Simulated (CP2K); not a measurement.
# NF3 (nitrogen trifluoride) at PBE/DZVP-MOLOPT-SR-GTH (core potential)

What is the vertical ionisation energy of NF3 (nitrogen trifluoride) at PBE/DZVP-MOLOPT-SR-GTH (core potential)? 

The calculation is run with CP2K 2026.2.

**Experimental background.**

NIST CCCBDB quotes, for the gas: dipole moment 0.23 D.

The runs below are set against these values where they give the same quantity.

### Step 1. The system as given

The species is NF3 (4 atoms), meant as a singlet with charge 0. As SMILES, `FN(F)F`. The shape is that of a PBE0-D4/def2-TZVP optimisation.

Bond lengths: F1–N2 1.360 Å, N2–F3 1.360 Å, N2–F4 1.360 Å. Angles: F1–N2–F3 102.1°, F1–N2–F4 102.1°, F3–N2–F4 102.1°.

### Step 2. A single-point energy at PBE/DZVP-MOLOPT-SR-GTH (core potential)

Contents of molecule.inp:

```
&GLOBAL
 PROJECT molecule
 RUN_TYPE ENERGY
 PRINT_LEVEL MEDIUM
&END GLOBAL

&FORCE_EVAL
 METHOD Quickstep
 &DFT
  BASIS_SET_FILE_NAME BASIS_MOLOPT
  POTENTIAL_FILE_NAME GTH_POTENTIALS
  CHARGE 0
  MULTIPLICITY 1
  &QS
   METHOD GPW
   EPS_DEFAULT 1.0E-10
  &END QS
  &MGRID
   CUTOFF 400
   REL_CUTOFF 50
   NGRIDS 4
  &END MGRID
  &POISSON
   PERIODIC NONE
   POISSON_SOLVER MULTIPOLE
  &END POISSON
  &SCF
   SCF_GUESS ATOMIC
   EPS_SCF 1.0E-06
   MAX_SCF 40
   &OT ON
    MINIMIZER DIIS
    PRECONDITIONER FULL_ALL
   &END OT
   &OUTER_SCF
    EPS_SCF 1.0E-06
    MAX_SCF 10
   &END OUTER_SCF
  &END SCF
  &XC
   &XC_FUNCTIONAL PBE
   &END XC_FUNCTIONAL
  &END XC
  &PRINT
   &MOMENTS
    PERIODIC F
    REFERENCE COM
    MAX_MOMENT 1
   &END MOMENTS
   &MO_CUBES
    NLUMO 3
    NHOMO -1
    WRITE_CUBE F
   &END MO_CUBES
   &HIRSHFELD OFF
   &END HIRSHFELD
  &END PRINT
 &END DFT
 &SUBSYS
  &CELL
   ABC [angstrom] 8.3 9.1 8.6
   PERIODIC NONE
  &END CELL
  &COORD
   SCALED T
   F    0.57531867   0.49598132   0.59042849
   N    0.54392229   0.48779560   0.43540756
   F    0.42468133   0.38534066   0.43005988
   F    0.46144398   0.61465934   0.40957151
  &END COORD
  &KIND F
   BASIS_SET DZVP-MOLOPT-SR-GTH-q7
   POTENTIAL GTH-PBE-q7
  &END KIND
  &KIND N
   BASIS_SET DZVP-MOLOPT-SR-GTH-q5
   POTENTIAL GTH-PBE-q5
  &END KIND
 &END SUBSYS
&END FORCE_EVAL
```

Started as:

```sh
$ OMP_NUM_THREADS=1 cp2k.psmp -i molecule.inp > molecule.out 2>&1
```

The program printed (excerpt; [...] marks lines left out):

```text
CP2K| version string:                                       CP2K version 2026.2
[...]
 GLOBAL| Method name                                                        CP2K
[...]
 GLOBAL| Run type                                                         ENERGY
[...]
 DFT| Spin restricted Kohn-Sham (RKS) calculation                            RKS
 DFT| Multiplicity                                                             1
[...]
 DFT| Charge                                                                   0
[...]
 FUNCTIONAL| PBE:
 QS| Method:                                                                 GPW
[...]
 QS| Density cutoff [a.u.]:                                                200.0
[...]
 QS| Relative density cutoff [a.u.]:                                        25.0
[...]
                             - Atoms:                                          4
[...]
                             - Spherical basis functions:                     52
[...]
 Number of electrons:                                                         26
[...]
     1 OT DIIS     0.15E+00    0.7     0.21396812       -80.5930386172 -8.06E+01
[...]
    35 OT DIIS     0.15E+00    0.7     0.00000087       -82.5021502600 -6.34E-12
  *** SCF run converged in    35 steps ***
[...]
  Overlap energy of the core charge distribution:               0.00000000002097
  Self energy of the core charge distribution:               -217.78791700683394
  Core Hamiltonian energy:                                     61.24762388388710
  Hartree energy:                                              90.39504583391870
  Exchange-correlation energy:                                -16.35690297102713
  Total energy:                                               -82.50215026003427
[...]
                     Mulliken Population Analysis
 #  Atom  Element  Kind  Atomic population                           Net charge
       1     F        1          7.058875                             -0.058875
       2     N        2          4.823048                              0.176952
       3     F        1          7.059077                             -0.059077
       4     F        1          7.059000                             -0.059000
 # Total charge                             26.000000                  0.000000
[...]
  Dipole moment [Debye]
    X=  0.1788264E-01 Y= -0.3984505E-02 Z= -0.1387177E-01  Total=      0.0229802
[...]
 HOMO - LUMO gap [eV] :    7.510178
 ENERGY| Total FORCE_EVAL ( QS ) energy [hartree]            -82.502150260034270
[...]
```

It took 27 s on 1 thread of Arm Neoverse V1, shared host; peak memory 0.58 GiB.

### Step 3. The doublet cation

molecule.inp, as its differences from that of step 2:

```diff
@@ -7,3 +7,3 @@
 &FORCE_EVAL
- METHOD Quickstep
+ METHOD QS
  &DFT
@@ -11,4 +11,5 @@
   POTENTIAL_FILE_NAME GTH_POTENTIALS
-  CHARGE 0
-  MULTIPLICITY 1
+  CHARGE 1
+  MULTIPLICITY 2
+  LSD T
   &QS
@@ -29,4 +30,4 @@
    EPS_SCF 1.0E-06
-   MAX_SCF 40
-   &OT ON
+   MAX_SCF 30
+   &OT
     MINIMIZER DIIS
@@ -50,3 +51,3 @@
    &MO_CUBES
-    NLUMO 3
+    NLUMO 1
     NHOMO -1
@@ -60,3 +61,3 @@
   &CELL
-   ABC [angstrom] 8.3 9.1 8.6
+   ABC 8.3 9.1 8.6
    PERIODIC NONE
@@ -64,8 +65,11 @@
   &COORD
-   SCALED T
-   F    0.57531867   0.49598132   0.59042849
-   N    0.54392229   0.48779560   0.43540756
-   F    0.42468133   0.38534066   0.43005988
-   F    0.46144398   0.61465934   0.40957151
+   F      0.614010     0.000340     1.066930
+   N      0.353420    -0.074150    -0.266250
+   F     -0.636280    -1.006490    -0.312240
+   F     -0.331150     1.080310    -0.488440
   &END COORD
+  &TOPOLOGY
+   &CENTER_COORDINATES
+   &END CENTER_COORDINATES
+  &END TOPOLOGY
   &KIND F
```

Started as:

```sh
$ OMP_NUM_THREADS=1 cp2k.psmp -i molecule.inp > molecule.out 2>&1
```

The program printed (excerpt; [...] marks lines left out):

```text
CP2K| version string:                                       CP2K version 2026.2
[...]
 GLOBAL| Method name                                                        CP2K
[...]
 GLOBAL| Run type                                                         ENERGY
[...]
 DFT| Spin unrestricted (spin-polarized) Kohn-Sham calculation               UKS
 DFT| Multiplicity                                                             2
[...]
 DFT| Charge                                                                   1
[...]
 FUNCTIONAL| PBE:
 QS| Method:                                                                 GPW
[...]
 QS| Density cutoff [a.u.]:                                                200.0
[...]
 QS| Relative density cutoff [a.u.]:                                        25.0
[...]
                             - Atoms:                                          4
[...]
                             - Spherical basis functions:                     52
[...]
 Number of electrons:                                                         13
[...]
     1 OT DIIS     0.15E+00    1.2     0.12275362       -79.9114933120 -7.99E+01
[...]
     6 OT DIIS     0.15E+00    1.2     0.00000045       -82.0294163010 -1.25E-09
  *** SCF run converged in     6 steps ***
[...]
  Overlap energy of the core charge distribution:               0.00000000002097
  Self energy of the core charge distribution:               -217.78791700683394
  Core Hamiltonian energy:                                     60.36210602557686
  Hartree energy:                                              91.28124779286202
  Exchange-correlation energy:                                -15.88485311266169
  Total energy:                                               -82.02941630103578
[...]
                     Mulliken Population Analysis
 #  Atom  Element  Kind  Atomic population (alpha,beta) Net charge  Spin moment
       1     F        1         3.506776     3.325845     0.167379     0.180930
       2     N        2         2.479619     2.022072     0.498310     0.457547
       3     F        1         3.506873     3.326038     0.167089     0.180835
       4     F        1         3.506733     3.326045     0.167222     0.180688
 # Total charge and spin       13.000000    12.000000     1.000000     1.000000
[...]
 HOMO - LUMO gap [eV] :    1.742089
 ENERGY| Total FORCE_EVAL ( QS ) energy [hartree]            -82.029416301035781
[...]
```

Wall time 48 s (1 thread of Arm Neoverse V1, shared host); peak memory 0.72 GiB.

### Step 4. Outcome

At PBE/DZVP-MOLOPT-SR-GTH (core potential):

| quantity | value |
| --- | --- |
| singlet NF3: total energy | -82.50215 Eh |
| singlet NF3: dipole moment | 0.02 D |
| singlet NF3: HOMO energy | -8.29 eV |
| singlet NF3: LUMO energy | -0.78 eV |
| singlet NF3: HOMO–LUMO gap | 7.51 eV |
| doublet cation: total energy | -82.02942 Eh |
| doublet cation: HOMO energy (highest over α and β) | -19.00 eV |
| doublet cation: LUMO energy (lowest over α and β) | -17.38 eV |
| doublet cation: ⟨S²⟩ | 0.754 |
| vertical ionisation energy (to the doublet cation) | 12.864 eV |

In words: The vertical ionisation energy comes to 12.86 eV (1241 kJ/mol). −ε(HOMO) before ionisation, 8.29 eV, is 4.57 eV below this ionisation energy. At PBE/DZVP-MOLOPT-SR-GTH: Experiment gives 0.23 D for the dipole moment (NIST CCCBDB), so the computed value is 0.21 D (90 %) too low.
